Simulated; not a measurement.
In PBE (plane waves, PAW), Mg in the hcp (Mg type) structure (P6_3/mmc) relaxes to a = 3.210 Å, c = 5.141 Å. Mg has 12 nearest neighbours from 3.17 Å (anticuboctahedral).

Electronic character: metallic (no gap).

The bulk modulus is 35.9 GPa. The relaxed-ion elastic constants in GPa are C11 = 60.7, C12 = 25.2, C13 = 21.3, C33 = 68.6, C44 = 18.4. The elastic constants imply a Debye temperature near 383 K.

Measured, for comparison: V (Å³/atom) 22.65 [static lattice; 0 K; as given in K. Lejaeghere, V. Van Speybroeck, G. Van Oost et al., Critical reviews in solid state and materials sciences (2013), arXiv:1204.2733] against 22.94; B₀ (GPa) 38.6 [static lattice; 0 K; as given in K. Lejaeghere, V. Van Speybroeck, G. Van Oost et al., Critical reviews in solid state and materials sciences (2013), arXiv:1204.2733] against 35.9; C11 (GPa) 63.5 [0 K or low temperature; 0 K; as given in arXiv:2305.03577] against 60.7. The calculation is for a static lattice.

Symmetry was held in the PBE relaxation. As this level gives no gap, shear constants depend on the k-mesh and smearing (Fermi–Dirac, 0.1 eV here). Axis ratios of metals converge slowly with the k-mesh, so a and c are less sure than the volume. On the denser mesh and wider smearing of the elastic run this cell carries a stress of 0.5 GPa.

Potentials: the later of the program's two PAW sets.
